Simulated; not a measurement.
# AlNH (doublet): from Hartree-Fock to the top rungs at distance Al1–N2 = 2.075 Å, 6-31G

Aim: climb from Hartree-Fock through coupled cluster and multireference methods for AlNH (doublet) at one geometry and basis, and see what each rung misses.

Method: 6-31G, core rule «outside noble gas», up to 6 orbitals frozen; program: unnamed code, Gaussian basis.

Plan: UHF; CCSD(T) on ROHF; CCSD(T) on UHF; BCCD(T) on ROHF; CISD; CCSDT(Q) on ROHF; CCSDT(Q) on UHF; CISDTQ; CCSDTQ on ROHF; CASSCF and MRCISD+Q, 3 electrons in 3 orbitals; CASSCF and NEVPT2, 3 electrons in 3 orbitals; CASSCF and MRCISD+Q, 9 electrons in 9 orbitals; CASSCF and NEVPT2, 9 electrons in 9 orbitals; Full CI.

23 further runs of the same task are left out: 2 for a known fault of the program, 17 that didn't finish, 4 set aside as unsound or not needed.

## (1) The geometry

The geometry derives from a PBE0/def2-TZVP stationary point (not a proven minimum). One bond is set to the value named and the two fragments are kept rigid.

3 atoms, charge 0, spin multiplicity 2.

Atoms are counted from 1 here; the program's logs count them from 0.

Bond lengths: Al1–N2 2.075 Å, Al1–H3 1.580 Å. Angles: N2–Al1–H3 180.0°.

Coordinates:

```xyz
3

Al    0.0000    0.0000    0.1650
N     0.0000    0.0000   -1.9100
H     0.0000    0.0000    1.7451
```

In the tables R marks a restricted open-shell determinant and U an unrestricted one; 'pair' is the active space of 3 electrons in 3 orbitals; 'valence' is the active space of 9 electrons in 9 orbitals; energies count from the table's Hartree-Fock row.

## (2) UHF

in.yaml

```yaml
crystal:
  periodic: [false, false, false]
  atoms:
    - {symbol: Al, position_ang: [0.000000, 0.000000, 0.164968]}
    - {symbol: N, position_ang: [0.000000, 0.000000, -1.910032]}
    - {symbol: H, position_ang: [0.000000, 0.000000, 1.745063]}
basis:
  gaussian: {orbitals: 6-31G}
magnetization: {spin_polarized: true, initial_magnetization: 1}
hamiltonian: {xc: hf}
output: {orbitals: {seedname: orbitals}}
```

Launch:

```
$ dft run in.yaml --threads 1 --pin off --events-out ev --progress --plain --max-ram 2393MiB
```

What it wrote:

```text
Functional definition: HF
  name "HF"
  cite "Fock, Z. Phys. 61, 126 (1930) doi:10.1007/BF01340294"
  parent pbe
  exchange = exact_x
  correlation = 0
302 factors; integrals over basis functions are off by at most 1.4e-4 eV
mean field evaluation 1: about -8070.5401 eV, gradient 2.3e1 eV
mean field evaluation 2: about -8070.5604 eV, gradient 2.3e1 eV
mean field evaluation 4: about -8074.3885 eV, gradient 2.3e0 eV
mean field evaluation 8: about -8074.5294 eV, gradient 1.3e0 eV
mean field evaluation 16: about -8075.7312 eV, gradient 1.9e-4 eV
mean field evaluation 32: about -8075.7312 eV, gradient 1.2e-5 eV
mean field evaluation 64: about -8074.2607 eV, gradient 2.4e-1 eV
mean field evaluation 96: about -8070.7007 eV, gradient 1.1e1 eV
mean field evaluation 128: about -8074.3928 eV, gradient 1.1e0 eV
mean field evaluation 160: about -8074.3643 eV, gradient 1.2e0 eV
mean field evaluation 192: about -8074.6787 eV, gradient 1.6e0 eV
mean field evaluation 224: about -8073.8308 eV, gradient 6.1e-1 eV
mean field -8075.73115267 eV, -296.7776459333 hartree, gradient 5.3e-5 eV, S^2 1.928921; 5 other end points of the search recorded, 0 dependent functions left out
reference -8075.73115267 eV, -296.7776459333 hartree; 11, 10 occupied and 13, 14 virtual orbitals, 302 factors
Total energy: -8075.73115267 eV, -296.7776459333 hartree
```

Wall time 0.45 s (1 thread of Arm Neoverse V1, shared host).

From the report: ⟨S²⟩ of the determinant 1.929 (pure doublet: 0.75). The determinant is far from a pure spin state, so its energy mixes those of several spin states (harmless only where they are near-degenerate, as at dissociation).

## (3) CCSD(T) on ROHF

Edit in.yaml of step 2 so:

```diff
@@ -8,4 +8,3 @@
   gaussian: {orbitals: 6-31G}
-magnetization: {spin_polarized: true, initial_magnetization: 1}
-hamiltonian: {xc: hf}
-output: {orbitals: {seedname: orbitals}}
+magnetization: {spin_polarized: false, initial_magnetization: 1}
+correlation: {method: ccsd_t, electrons: outside_noble_gas}
```

Same command.

What it wrote, shortened:

```text
Functional definition: HF
  name "HF"
  cite "Fock, Z. Phys. 61, 126 (1930) doi:10.1007/BF01340294"
  parent pbe
[...]
302 factors; integrals over basis functions are off by at most 1.4e-4 eV
[...]
mean field -8074.40960350 eV, -296.7290798972 hartree, gradient 6.6e-7 eV, S^2 0.750000; 9 other end points of the search recorded, 0 dependent functions left out
[...]
determinant -8074.40960350 eV, -296.7290798972 hartree, with singles and doubles -8078.99864756 eV, -296.8977241559 hartree
determinant -8071.94566585 eV, -296.6385318586 hartree, with singles and doubles -8077.14768980 eV, -296.8297027129 hartree
determinant -8071.89690481 eV, -296.6367399234 hartree, with singles and doubles -8075.62254693 eV, -296.7736547460 hartree
determinant -8071.69517526 eV, -296.6293264994 hartree, with singles and doubles -8075.27573733 eV, -296.7609097283 hartree
unrestricted determinant -8075.73115267 eV, -296.7776459333 hartree, S^2 1.9289
6 core orbitals not correlated: weight in the atoms' cores, before any rotation towards them, 1.000 or more for the frozen orbitals, at most 0.000 for the correlated occupied ones
reference -8074.40960350 eV, -296.7290798972 hartree; 5, 4 occupied and 13, 14 virtual orbitals, 302 factors
second order -3.79080698 eV of doubles, -0.01509032 eV of singles
cycle   1  -4.59245375 eV  change   -3.4e-3 eV  update   7.1e-3
[...]
cycle  13  -4.60872000 eV  change    1.0e-6 eV  update   7.5e-6
perturbative correction -0.32435363 eV, -0.0119197759 hartree
Total energy: -8079.34267713 eV, -296.9103670093 hartree
```

It took 1.6 s on 1 thread of Arm Neoverse V1, shared host.

From the report: correlation -4.9331 eV; T1 0.099; largest double amplitude 0.15.

## (4) CCSD(T) on UHF

Edit in.yaml of step 3 so:

```diff
@@ -8,3 +8,3 @@
   gaussian: {orbitals: 6-31G}
-magnetization: {spin_polarized: false, initial_magnetization: 1}
+magnetization: {spin_polarized: true, initial_magnetization: 1}
 correlation: {method: ccsd_t, electrons: outside_noble_gas}
```

Same command.

What it wrote, shortened:

```text
Functional definition: HF
  name "HF"
  cite "Fock, Z. Phys. 61, 126 (1930) doi:10.1007/BF01340294"
  parent pbe
[...]
302 factors; integrals over basis functions are off by at most 1.4e-4 eV
[...]
mean field -8075.73115267 eV, -296.7776459333 hartree, gradient 2.6e-6 eV, S^2 1.928919; 19 other end points of the search recorded, 0 dependent functions left out
determinant -8075.73115267 eV, -296.7776459333 hartree, with singles and doubles -8079.01898357 eV, -296.8984714905 hartree
determinant -8074.52065048 eV, -296.7331607985 hartree, with singles and doubles -8078.84997007 eV, -296.8922603589 hartree
determinant -8074.46628513 eV, -296.7311629085 hartree, with singles and doubles -8078.84615795 eV, -296.8921202661 hartree
determinant -8074.27482494 eV, -296.7241268766 hartree, with singles and doubles -8077.28543111 eV, -296.8347646127 hartree
[...]
determinant -8075.73115267 eV, -296.7776459333 hartree, with singles and doubles -8079.10916021 eV, -296.9017854207 hartree
determinant -8074.52065048 eV, -296.7331607985 hartree, with singles and doubles -8079.00775042 eV, -296.8980586798 hartree
determinant -8074.46628513 eV, -296.7311629085 hartree, with singles and doubles -8079.01660620 eV, -296.8983841237 hartree
determinant -8074.31703719 eV, -296.7256781481 hartree, with singles and doubles -8078.90393639 eV, -296.8942435844 hartree
6 core orbitals not correlated: weight in the atoms' cores, before any rotation towards them, 1.000 or more for the frozen orbitals, at most 0.000 for the correlated occupied ones
reference -8075.73115267 eV, -296.7776459333 hartree; 5, 4 occupied and 13, 14 virtual orbitals, 302 factors
second order -2.05358499 eV of doubles, -0.00000000 eV of singles
cycle   1  -3.37800688 eV  change    6.6e-7 eV  update   2.3e-6
perturbative correction -0.15014523 eV, -0.0055177354 hartree
Total energy: -8079.25930477 eV, -296.9073031318 hartree
```

Wall time 2.6 s (1 thread of Arm Neoverse V1, shared host).

From the report: ⟨S²⟩ of the determinant 1.929 (pure doublet: 0.75); correlation -3.5282 eV; T1 0.121; largest double amplitude 0.20. The determinant is far from a pure spin state, so its energy mixes those of several spin states (harmless only where they are near-degenerate, as at dissociation).

## (5) BCCD(T) on ROHF

Edit in.yaml of step 4 so:

```diff
@@ -8,3 +8,3 @@
   gaussian: {orbitals: 6-31G}
-magnetization: {spin_polarized: true, initial_magnetization: 1}
-correlation: {method: ccsd_t, electrons: outside_noble_gas}
+magnetization: {spin_polarized: false, initial_magnetization: 1}
+correlation: {method: bccd_t, electrons: outside_noble_gas}
```

The command is unchanged.

What it wrote, shortened:

```text
Functional definition: HF
  name "HF"
  cite "Fock, Z. Phys. 61, 126 (1930) doi:10.1007/BF01340294"
  parent pbe
[...]
302 factors; integrals over basis functions are off by at most 1.4e-4 eV
[...]
mean field -8074.40960350 eV, -296.7290798972 hartree, gradient 6.6e-7 eV, S^2 0.750000; 9 other end points of the search recorded, 0 dependent functions left out
[...]
determinant -8074.40960350 eV, -296.7290798972 hartree, with singles and doubles -8078.99864756 eV, -296.8977241559 hartree
determinant -8071.94566585 eV, -296.6385318586 hartree, with singles and doubles -8077.14768980 eV, -296.8297027129 hartree
determinant -8071.89690481 eV, -296.6367399234 hartree, with singles and doubles -8075.62254693 eV, -296.7736547460 hartree
determinant -8071.69517526 eV, -296.6293264994 hartree, with singles and doubles -8075.27573733 eV, -296.7609097283 hartree
unrestricted determinant -8075.73115267 eV, -296.7776459333 hartree, S^2 1.9289
6 core orbitals not correlated: weight in the atoms' cores, before any rotation towards them, 1.000 or more for the frozen orbitals, at most 0.000 for the correlated occupied ones
reference -8074.40960350 eV, -296.7290798972 hartree; 5, 4 occupied and 13, 14 virtual orbitals, 302 factors
second order -3.79080698 eV of doubles, -0.01509032 eV of singles
cycle   1  -4.32095279 eV  change    2.7e-1 eV  update   9.3e-2
[...]
cycle  18  -4.56794880 eV  change   -4.3e-6 eV  update   6.6e-6
perturbative correction -0.31388618 eV, -0.0115351045 hartree
Total energy: -8079.29143848 eV, -296.9084840238 hartree
```

Wall time 1.8 s (1 thread of Arm Neoverse V1, shared host).

From the report: correlation -4.8818 eV; largest double amplitude 0.16.

## (6) CISD

Edit in.yaml of step 5 so:

```diff
@@ -9,2 +9,2 @@
 magnetization: {spin_polarized: false, initial_magnetization: 1}
-correlation: {method: bccd_t, electrons: outside_noble_gas}
+correlation: {active_space: {ras: {orbitals: [4, 1, 13], electrons: 9, max_holes: 2, max_particles: 2}, fixed_orbitals: true}}
```

Launched as before.

What it wrote:

```text
Functional definition: HF
  name "HF"
  cite "Fock, Z. Phys. 61, 126 (1930) doi:10.1007/BF01340294"
  parent pbe
  exchange = exact_x
  correlation = 0
302 factors; integrals over basis functions are off by at most 1.4e-4 eV
mean field evaluation 1: about -8070.5646 eV, gradient 3.1e1 eV
mean field evaluation 2: about -8070.5850 eV, gradient 3.1e1 eV
mean field evaluation 4: about -8073.8862 eV, gradient 3.9e0 eV
mean field evaluation 8: about -8074.4033 eV, gradient 4.7e-1 eV
mean field evaluation 16: about -8074.4096 eV, gradient 8.8e-7 eV
mean field evaluation 32: about -8070.5269 eV, gradient 1.7e1 eV
mean field evaluation 64: about -8072.1321 eV, gradient 1.3e0 eV
mean field evaluation 96: about -8074.3894 eV, gradient 2.0e0 eV
mean field evaluation 128: about -8073.0748 eV, gradient 1.6e0 eV
mean field -8074.40960350 eV, -296.7290798972 hartree, gradient 6.6e-7 eV, S^2 0.750000; 8 other end points of the search recorded, 0 dependent functions left out
reference -8074.40960350 eV, -296.7290798972 hartree; 11, 10 occupied and 13, 14 virtual orbitals, 302 factors
state -8078.59841502 eV, -296.8830158813 hartree
Total energy: -8078.59841502 eV, -296.8830158813 hartree
```

Run time: 0.9 s. Hardware: 1 thread of Arm Neoverse V1, shared host.

From the report: 2,264 determinants.

## (7) CCSDT(Q) on ROHF

Edit in.yaml of step 6 so:

```diff
@@ -9,2 +9,2 @@
 magnetization: {spin_polarized: false, initial_magnetization: 1}
-correlation: {active_space: {ras: {orbitals: [4, 1, 13], electrons: 9, max_holes: 2, max_particles: 2}, fixed_orbitals: true}}
+correlation: {method: ccsdt_q, electrons: outside_noble_gas}
```

The command is unchanged.

What it wrote, shortened:

```text
Functional definition: HF
  name "HF"
  cite "Fock, Z. Phys. 61, 126 (1930) doi:10.1007/BF01340294"
  parent pbe
[...]
504 factors; integrals over basis functions are off by at most 5.7e-8 eV
[...]
mean field -8074.40967875 eV, -296.7290826628 hartree, gradient 7.5e-7 eV, S^2 0.750000; 9 other end points of the search recorded, 0 dependent functions left out
[...]
determinant -8074.40967875 eV, -296.7290826628 hartree, with singles and doubles -8078.99873709 eV, -296.8977274460 hartree
determinant -8071.94576854 eV, -296.6385356324 hartree, with singles and doubles -8077.14780237 eV, -296.8297068495 hartree
determinant -8071.89699590 eV, -296.6367432709 hartree, with singles and doubles -8075.62264662 eV, -296.7736584095 hartree
determinant -8071.69528055 eV, -296.6293303686 hartree, with singles and doubles -8075.27585497 eV, -296.7609140518 hartree
unrestricted determinant -8075.73123847 eV, -296.7776490864 hartree, S^2 1.9289
6 core orbitals not correlated: weight in the atoms' cores, before any rotation towards them, 1.000 or more for the frozen orbitals, at most 0.000 for the correlated occupied ones
reference -8074.40967875 eV, -296.7290826628 hartree; 5, 4 occupied and 13, 14 virtual orbitals, 504 factors
second order -3.79083705 eV of doubles, -0.01508997 eV of singles
cycle   1  -3.81924820 eV  change   -1.2e-2 eV  update   1.9e-1
[...]
cycle  30  -4.96433958 eV  change   -5.5e-7 eV  update   4.6e-7
perturbative correction -0.03469966 eV, -0.0012751889 hartree
Total energy: -8079.40871799 eV, -296.9127939662 hartree
```

Wall time 5.5 s (1 thread of Arm Neoverse V1, shared host).

From the report: correlation -4.9990 eV; T1 0.098; largest double amplitude 0.21.

## (8) CCSDT(Q) on UHF

Edit in.yaml of step 7 so:

```diff
@@ -8,3 +8,3 @@
   gaussian: {orbitals: 6-31G}
-magnetization: {spin_polarized: false, initial_magnetization: 1}
+magnetization: {spin_polarized: true, initial_magnetization: 1}
 correlation: {method: ccsdt_q, electrons: outside_noble_gas}
```

Launched as before.

What it wrote, shortened:

```text
Functional definition: HF
  name "HF"
  cite "Fock, Z. Phys. 61, 126 (1930) doi:10.1007/BF01340294"
  parent pbe
[...]
504 factors; integrals over basis functions are off by at most 5.7e-8 eV
[...]
mean field -8075.73123847 eV, -296.7776490864 hartree, gradient 2.6e-6 eV, S^2 1.928923; 20 other end points of the search recorded, 0 dependent functions left out
determinant -8075.73123847 eV, -296.7776490864 hartree, with singles and doubles -8079.01906987 eV, -296.8984746620 hartree
determinant -8074.52074987 eV, -296.7331644511 hartree, with singles and doubles -8078.85005085 eV, -296.8922633274 hartree
determinant -8074.46637743 eV, -296.7311663006 hartree, with singles and doubles -8078.84624862 eV, -296.8921235981 hartree
determinant -8074.27491324 eV, -296.7241301213 hartree, with singles and doubles -8077.28551896 eV, -296.8347678411 hartree
[...]
determinant -8074.52074987 eV, -296.7331644511 hartree, with singles and doubles -8079.00784625 eV, -296.8980622015 hartree
determinant -8074.46637743 eV, -296.7311663006 hartree, with singles and doubles -8079.01670017 eV, -296.8983875770 hartree
determinant -8074.31712228 eV, -296.7256812750 hartree, with singles and doubles -8078.90402582 eV, -296.8942468712 hartree
6 core orbitals not correlated: weight in the atoms' cores, before any rotation towards them, 1.000 or more for the frozen orbitals, at most 0.000 for the correlated occupied ones
reference -8075.73123847 eV, -296.7776490864 hartree; 5, 4 occupied and 13, 14 virtual orbitals, 504 factors
second order -2.05358743 eV of doubles, -0.00000000 eV of singles
cycle   1  -2.41330143 eV  change   -3.6e-1 eV  update   1.0e-1
[...]
cycle  31  -3.62834355 eV  change   -3.2e-7 eV  update   2.1e-7
perturbative correction -0.04799978 eV, -0.0017639592 hartree
Total energy: -8079.40758180 eV, -296.9127522119 hartree
```

It took 6.5 s on 1 thread of Arm Neoverse V1, shared host.

From the report: ⟨S²⟩ of the determinant 1.929 (pure doublet: 0.75); correlation -3.6763 eV; T1 0.136; largest double amplitude 0.26. The determinant is far from a pure spin state, so its energy mixes those of several spin states (harmless only where they are near-degenerate, as at dissociation).

## (9) CISDTQ

Edit in.yaml of step 8 so:

```diff
@@ -8,3 +8,3 @@
   gaussian: {orbitals: 6-31G}
-magnetization: {spin_polarized: true, initial_magnetization: 1}
-correlation: {method: ccsdt_q, electrons: outside_noble_gas}
+magnetization: {spin_polarized: false, initial_magnetization: 1}
+correlation: {active_space: {ras: {orbitals: [4, 1, 13], electrons: 9, max_holes: 4, max_particles: 4}, fixed_orbitals: true}}
```

Same command.

What it wrote:

```text
Functional definition: HF
  name "HF"
  cite "Fock, Z. Phys. 61, 126 (1930) doi:10.1007/BF01340294"
  parent pbe
  exchange = exact_x
  correlation = 0
302 factors; integrals over basis functions are off by at most 1.4e-4 eV
mean field evaluation 1: about -8070.5646 eV, gradient 3.1e1 eV
mean field evaluation 2: about -8070.5850 eV, gradient 3.1e1 eV
mean field evaluation 4: about -8073.8862 eV, gradient 3.9e0 eV
mean field evaluation 8: about -8074.4033 eV, gradient 4.7e-1 eV
mean field evaluation 16: about -8074.4096 eV, gradient 8.8e-7 eV
mean field evaluation 32: about -8070.5269 eV, gradient 1.7e1 eV
mean field evaluation 64: about -8072.1321 eV, gradient 1.3e0 eV
mean field evaluation 96: about -8074.3894 eV, gradient 2.0e0 eV
mean field evaluation 128: about -8073.0748 eV, gradient 1.6e0 eV
mean field -8074.40960350 eV, -296.7290798972 hartree, gradient 6.6e-7 eV, S^2 0.750000; 8 other end points of the search recorded, 0 dependent functions left out
reference -8074.40960350 eV, -296.7290798972 hartree; 11, 10 occupied and 13, 14 virtual orbitals, 302 factors
state -8079.35547122 eV, -296.9108371834 hartree
Total energy: -8079.35547122 eV, -296.9108371834 hartree
```

It took 13 s on 1 thread of Arm Neoverse V1, shared host.

From the report: 257,642 determinants.

## (10) CCSDTQ on ROHF

Edit in.yaml of step 9 so:

```diff
@@ -9,2 +9,2 @@
 magnetization: {spin_polarized: false, initial_magnetization: 1}
-correlation: {active_space: {ras: {orbitals: [4, 1, 13], electrons: 9, max_holes: 4, max_particles: 4}, fixed_orbitals: true}}
+correlation: {method: ccsdtq, electrons: outside_noble_gas}
```

Same command.

What it wrote, shortened:

```text
Functional definition: HF
  name "HF"
  cite "Fock, Z. Phys. 61, 126 (1930) doi:10.1007/BF01340294"
  parent pbe
[...]
504 factors; integrals over basis functions are off by at most 5.7e-8 eV
[...]
mean field -8074.40967875 eV, -296.7290826628 hartree, gradient 7.5e-7 eV, S^2 0.750000; 9 other end points of the search recorded, 0 dependent functions left out
[...]
determinant -8074.40967875 eV, -296.7290826628 hartree, with singles and doubles -8078.99873709 eV, -296.8977274460 hartree
determinant -8071.94576854 eV, -296.6385356324 hartree, with singles and doubles -8077.14780237 eV, -296.8297068495 hartree
determinant -8071.89699590 eV, -296.6367432709 hartree, with singles and doubles -8075.62264662 eV, -296.7736584095 hartree
determinant -8071.69528055 eV, -296.6293303686 hartree, with singles and doubles -8075.27585497 eV, -296.7609140518 hartree
unrestricted determinant -8075.73123847 eV, -296.7776490864 hartree, S^2 1.9289
6 core orbitals not correlated: weight in the atoms' cores, before any rotation towards them, 1.000 or more for the frozen orbitals, at most 0.000 for the correlated occupied ones
reference -8074.40967875 eV, -296.7290826628 hartree; 5, 4 occupied and 13, 14 virtual orbitals, 504 factors
second order -3.79083705 eV of doubles, -0.01508997 eV of singles
cycle   1  -3.81924820 eV  change   -1.2e-2 eV  update   1.9e-1
[...]
cycle  36  -4.99636425 eV  change    1.0e-6 eV  update   9.8e-7
Total energy: -8079.40604300 eV, -296.9126956622 hartree
```

It took 55 s on 1 thread of Arm Neoverse V1, shared host; peak memory 0.31 GiB.

From the report: correlation -4.9964 eV; T1 0.096; largest double amplitude 0.21.

## (11) CASSCF and MRCISD+Q, 3 electrons in 3 orbitals

Edit in.yaml of step 10 so:

```diff
@@ -9,2 +9,2 @@
 magnetization: {spin_polarized: false, initial_magnetization: 1}
-correlation: {method: ccsdtq, electrons: outside_noble_gas}
+correlation: {method: fic_mrcisd_q, electrons: outside_noble_gas, active_space: {window: {electrons: 3, orbitals: 3}}}
```

Launched as before.

What it wrote, shortened:

```text
Functional definition: HF
  name "HF"
  cite "Fock, Z. Phys. 61, 126 (1930) doi:10.1007/BF01340294"
  parent pbe
[...]
302 factors; integrals over basis functions are off by at most 1.4e-4 eV
[...]
mean field -8074.40960350 eV, -296.7290798972 hartree, gradient 6.6e-7 eV, S^2 0.750000; 8 other end points of the search recorded, 0 dependent functions left out
reference -8074.40960350 eV, -296.7290798972 hartree; 11, 10 occupied and 13, 14 virtual orbitals, 302 factors
state -8075.55265984 eV, -296.7710864429 hartree
contracted CI cycle   1: correlation 0.00000000 eV, 0.0000000000 hartree, residual 1.28e1 eV
contracted CI cycle   2: correlation -2.94767538 eV, -0.1083250722 hartree, residual 3.18e0 eV
contracted CI cycle   3: correlation -3.21324317 eV, -0.1180845084 hartree, residual 1.26e0 eV
contracted CI cycle   4: correlation -3.26044598 eV, -0.1198191797 hartree, residual 4.97e-1 eV
contracted CI cycle   5: correlation -3.26864420 eV, -0.1201204589 hartree, residual 2.20e-1 eV
contracted CI cycle   6: correlation -3.27003753 eV, -0.1201716628 hartree, residual 9.99e-2 eV
contracted CI cycle   7: correlation -3.27033581 eV, -0.1201826241 hartree, residual 4.38e-2 eV
contracted CI cycle   8: correlation -3.27039219 eV, -0.1201846964 hartree, residual 1.95e-2 eV
contracted CI cycle   9: correlation -3.27040220 eV, -0.1201850640 hartree, residual 8.15e-3 eV
contracted CI cycle  10: correlation -3.27040401 eV, -0.1201851305 hartree, residual 3.21e-3 eV
contracted CI cycle  11: correlation -3.27040434 eV, -0.1201851428 hartree, residual 1.29e-3 eV
contracted CI cycle  12: correlation -3.27040439 eV, -0.1201851447 hartree, residual 5.06e-4 eV
state -8075.55265984 eV, -296.7710864429 hartree; corrected -8079.21873903 eV, -296.9058123682 hartree
Total energy: -8079.21873903 eV, -296.9058123682 hartree
```

Wall time 1.3 s (1 thread of Arm Neoverse V1, shared host).

From the report: 9 determinants; active occupations 1.69, 1.00, 0.31.

[end of part 1 of 2]
